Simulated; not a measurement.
# SiH₃O (doublet): trial inputs and their diagnosis at distance O1–H3 along a hydrogen transfer = 1.167 Å

3 inputs are run for SiH₃O (doublet) as typed; the log has to tell whether the result can be used and what must change.

The runs use an electronic-structure code, Gaussian basis; the settings change from run to run.

8 further runs of the same task are left out: 1 for a mislabelled method, 5 that didn't finish, 2 set aside as unsound or not needed.

### 1 What is computed

The geometry derives from fragments relaxed apart (PBE0/def2-TZVP) and kept rigid, so it is no stationary point. A hydrogen atom is moved between rigid fragments.

5 atoms, charge 0, spin multiplicity 2.

Atoms are counted from 1 here; the program's logs count them from 0.

Bond lengths: O1–H2 0.960 Å, O1–H3 1.167 Å, H3–Si4 1.596 Å, Si4–H5 1.532 Å. Angles: H2–O1–H3 105.1°, O1–H3–Si4 180.0°, H3–Si4–H5 105.0°.

Coordinates:

```
O    -1.73449    0.01183    0.00000
H    -1.98380    0.93841    0.00000
H    -0.56749    0.01183    0.00000
Si    1.02851    0.01183    0.00000
H     1.42494   -1.46768    0.00000
```

### 2 Try 1

The input, in.yaml:

```yaml
crystal:
  periodic: [false, false, false]
  atoms:
    - {symbol: O, position_ang: [-1.734493, 0.011831, 0.000000]}
    - {symbol: H, position_ang: [-1.983802, 0.938406, 0.000000]}
    - {symbol: H, position_ang: [-0.567493, 0.011831, 0.000000]}
    - {symbol: Si, position_ang: [1.028507, 0.011831, 0.000000]}
    - {symbol: H, position_ang: [1.424942, -1.467683, 0.000000]}
basis:
  gaussian: {orbitals: 6-31G, fitting: {mean_field: def2-universal-jkfit}}
magnetization: {spin_polarized: false, initial_magnetization: 1}
correlation: {method: fic_mrcisd_q_relaxed, electrons: valence, active_space: {window: {electrons: 5, orbitals: 3}, states: [{multiplicity: 2, weights: [1, 1, 0.5, 1]}], root: 1}}
```

Command:

```
$ dft run in.yaml --threads 1 --pin off --events-out ev --progress --plain --max-ram 2393MiB
```

Standard output:

```text
Functional definition: HF
  name "HF"
  cite "Fock, Z. Phys. 61, 126 (1930) doi:10.1007/BF01340294"
  parent pbe
  exchange = exact_x
  correlation = 0
259 factors; integrals over basis functions are off by at most 9.2e-2 eV
mean field evaluation 1: about -9937.3878 eV, gradient 3.5e1 eV
mean field evaluation 2: about -9938.0693 eV, gradient 3.3e1 eV
mean field evaluation 4: about -9940.4404 eV, gradient 5.5e-1 eV
mean field evaluation 8: about -9922.8062 eV, gradient 4.7e1 eV
mean field evaluation 16: about -9940.3015 eV, gradient 9.6e-7 eV
mean field evaluation 32: about -9939.8517 eV, gradient 8.8e0 eV
mean field evaluation 64: about -9935.3800 eV, gradient 6.9e0 eV
mean field -9940.44363083 eV, -365.3045655584 hartree, gradient 3.0e-6 eV, S^2 0.750000; 12 other end points of the search recorded, 0 dependent functions left out
reference -9940.44363083 eV, -365.3045655584 hartree; 13, 12 occupied and 15, 16 virtual orbitals, 259 factors
Error: 4 states are sought, and the space of determinants holds 3 states of this symmetry and spin
```

Run time: 1.2 s. Hardware: 1 thread of Arm Neoverse N1, shared host.

Diagnosis: The run stopped with an error. It says: «4 states are sought, and the space of determinants holds 3 states of this symmetry and spin». Cure: ask for fewer states or enlarge the space.

### 3 Try 2

The input, in.yaml:

```yaml
crystal:
  periodic: [false, false, false]
  atoms:
    - {symbol: O, position_ang: [-1.734493, 0.011831, 0.000000]}
    - {symbol: H, position_ang: [-1.983802, 0.938406, 0.000000]}
    - {symbol: H, position_ang: [-0.567493, 0.011831, 0.000000]}
    - {symbol: Si, position_ang: [1.028507, 0.011831, 0.000000]}
    - {symbol: H, position_ang: [1.424942, -1.467683, 0.000000]}
basis:
  gaussian: {orbitals: "6-31G*"}
magnetization: {spin_polarized: false, initial_magnetization: 1}
correlation: {method: sc_nevpt2, electrons: outside_noble_gas, active_space: {window: {electrons: 3, orbitals: 2}}}
scf: {lower_state_search: light}
output: {forces: true}
```

The command is unchanged.

Standard output:

```text
Functional definition: HF
  name "HF"
  cite "Fock, Z. Phys. 61, 126 (1930) doi:10.1007/BF01340294"
  parent pbe
  exchange = exact_x
  correlation = 0
386 factors; integrals over basis functions are off by at most 9.7e-4 eV
mean field evaluation 1: about -9938.3962 eV, gradient 3.6e1 eV
mean field evaluation 2: about -9938.4085 eV, gradient 3.6e1 eV
mean field evaluation 4: about -9941.4832 eV, gradient 2.4e0 eV
mean field evaluation 8: about -9941.5348 eV, gradient 2.3e-1 eV
mean field evaluation 16: about -9928.4096 eV, gradient 4.7e1 eV
mean field evaluation 32: about -9941.3607 eV, gradient 2.6e-6 eV
mean field evaluation 64: about -9941.3672 eV, gradient 5.6e-1 eV
mean field evaluation 96: about -9941.5371 eV, gradient 5.4e-2 eV
mean field evaluation 128: about -9941.3607 eV, gradient 9.6e-3 eV
mean field -9941.53753998 eV, -365.3447659782 hartree, gradient 2.2e-6 eV, S^2 0.750000; 12 other end points of the search recorded, 0 dependent functions left out
reference -9941.53753998 eV, -365.3447659782 hartree; 13, 12 occupied and 27, 28 virtual orbitals, 386 factors
state -9941.53753998 eV, -365.3447659782 hartree
state -9941.53753998 eV, -365.3447659782 hartree; corrected -9948.74615101 eV, -365.6096775472 hartree
WARN: 1 active orbitals are nearly empty or full. The corrections depend on them more than the energy does, and are more stable in an active space without them
the calculation of the forces begins
Error: an active orbital is full or empty, and SC-NEVPT2 has no forces then: leave it out of the active space
```

Wall time 3.3 s (1 thread of Arm Neoverse N1, shared host).

**Diagnosis.** The run stopped with an error. It says: «an active orbital is full or empty, and SC-NEVPT2 has no forces then: leave it out of the active space». Cure: drop the forces, or choose an active space whose orbitals are all partly filled.

### 4 Try 3

The input, in.yaml:

```yaml
crystal:
  periodic: [false, false, false]
  atoms:
    - {symbol: O, position_ang: [-1.734493, 0.011831, 0.000000]}
    - {symbol: H, position_ang: [-1.983802, 0.938406, 0.000000]}
    - {symbol: H, position_ang: [-0.567493, 0.011831, 0.000000]}
    - {symbol: Si, position_ang: [1.028507, 0.011831, 0.000000]}
    - {symbol: H, position_ang: [1.424942, -1.467683, 0.000000]}
basis:
  gaussian: {orbitals: cc-pVDZ, fitting: {mean_field: def2-universal-jkfit}}
magnetization: {spin_polarized: true, initial_magnetization: 9}
correlation: {method: bccd, electrons: valence}
```

Launched as before.

Standard output, cut to the lines that bear on the results:

```text
Functional definition: HF
  name "HF"
  cite "Fock, Z. Phys. 61, 126 (1930) doi:10.1007/BF01340294"
  parent pbe
[...]
259 factors; integrals over basis functions are off by at most 4.0e-1 eV
[...]
mean field -9915.03301385 eV, -364.3707426082 hartree, gradient 9.1e-7 eV, S^2 24.759457; 3 other end points of the search recorded, 0 dependent functions left out
determinant -9915.03301385 eV, -364.3707426082 hartree, with singles and doubles -9919.57702624 eV, -364.5377319835 hartree
determinant -9912.55621686 eV, -364.2797219979 hartree, with singles and doubles -9917.19466866 eV, -364.4501819574 hartree
6 core orbitals not correlated: weight in the atoms' cores, before any rotation towards them, 1.000 or more for the frozen orbitals, at most 0.000 for the correlated occupied ones
reference -9915.03301385 eV, -364.3707426082 hartree; 11, 2 occupied and 30, 39 virtual orbitals, 259 factors
second order -3.82630118 eV of doubles, -0.00000000 eV of singles
cycle   1  -4.54159245 eV  change    2.4e-3 eV  update   3.4e-3
[...]
cycle   9  -4.54134388 eV  change    7.3e-6 eV  update   8.6e-6
Total energy: -9919.57435773 eV, -364.5376339176 hartree
```

Run time: 3.5 s. Hardware: 1 thread of Arm Neoverse N1, shared host.

**Diagnosis.** The run converged, which proves nothing about the input. Far too many unpaired electrons are asked for. Its energy belongs to the state of multiplicity 10, not to the doublet that was meant. Fix: set initial_magnetization to that of the wanted state.

### 5 How the runs ended

```csv
try,level,ended,cause,time
1,"MRCISD+Q(relaxed)(5,3)/6-31G",stopped by an error,"4 states are sought, and the space of determinants holds 3 states of this symmetry and spin",1.2 s
2,"NEVPT2(3,2)/6-31G*",stopped by an error,"an active orbital is full or empty, and SC-NEVPT2 has no forces then: leave it out of the active space",3.3 s
3,BCCD on UHF/cc-pVDZ,converged,far too many unpaired electrons are asked for,3.5 s
```

2 stopped by an error, 1 converged. The input that converges on a wrong geometry or spin is the dangerous one: no error points at it, so geometry and ⟨S²⟩ have to be checked.
